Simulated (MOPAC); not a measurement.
# SO2F2 (sulfuryl fluoride): PM7-

We compute a structure relaxation of SO2F2 (sulfuryl fluoride). 

The calculation is run with MOPAC 23.2.5.

7 further runs of the same task are left out: 7 set aside as unsound or not needed.

## (1) The structure to begin with

SO2F2: 5 atoms, total charge 0, spin state singlet. SMILES: `O=S(=O)(F)F`. All atoms were displaced at random from a relaxed shape. The run starts from this shape.

Bond lengths: O1–S2 1.408 Å, S2–O3 1.413 Å, S2–F4 1.552 Å, S2–F5 1.533 Å. Angles: O1–S2–O3 124.6°, O1–S2–F4 108.3°, O1–S2–F5 109.5°, O3–S2–F4 106.6°, O3–S2–F5 107.6°, F4–S2–F5 96.7°.

## (2) A structure relaxation at PM7-

run.mop

```
PM7- GNORM=0.02 DISP SINGLET CYCLES=300 GRADIENTS BONDS THREADS=1 AUX(PRECISION=6)
job F2O2S

O     -0.385729 +1    -0.167840 +1     1.434191 +1
S      0.070413 +1    -0.085112 +1     0.104987 +1
O      1.123836 +1    -0.859861 +1    -0.430744 +1
F     -1.145952 +1    -0.276018 +1    -0.840113 +1
F      0.345607 +1     1.380407 +1    -0.250790 +1
```

Run with:

```bash
mopac run.mop
```

What values should one expect? Wanted: total energy at the end; dipole moment; HOMO energy; LUMO energy; HOMO–LUMO gap; heat of formation.

**Answer.** As computed:

Level: PM7-.

| quantity | value |
| --- | --- |
| total energy at the end | -62.43635 Eh |
| dipole moment | 1.47 D |
| HOMO energy | -12.78 eV |
| LUMO energy | -0.41 eV |
| HOMO–LUMO gap | 12.37 eV |
| heat of formation | -181.7 kcal/mol |

What this shows: At the final geometry: Bond lengths: O1–S2 1.417 Å, S2–O3 1.417 Å, S2–F4 1.531 Å, S2–F5 1.531 Å. Angles: O1–S2–O3 124.7°, O1–S2–F4 108.2°, O1–S2–F5 108.1°, O3–S2–F4 108.1°, O3–S2–F5 108.1°, F4–S2–F5 95.7°. The optimisation took 22 steps and changed the energy by -0.014 eV. The measured dipole moment is 1.12 D (NIST CCCBDB); the computed value is 0.35 D (31 %) too high. The measured heat of formation at 298 K is -181.3 kcal/mol (NIST-JANAF tables); the method is off by -0.4 kcal/mol.

**Sources of the measured values.**

From NIST CCCBDB, for the gas: dipole moment 1.12 D.

NIST-JANAF tables quotes, for the gas at 298.15 K: heat of formation -181.3 kcal/mol.

Time and hardware: the MOPAC run behind this (5 atoms in its input) took 0.12 s of wall time on one thread of AMD EPYC 7R43 (Zen 3). The host was shared with other jobs.
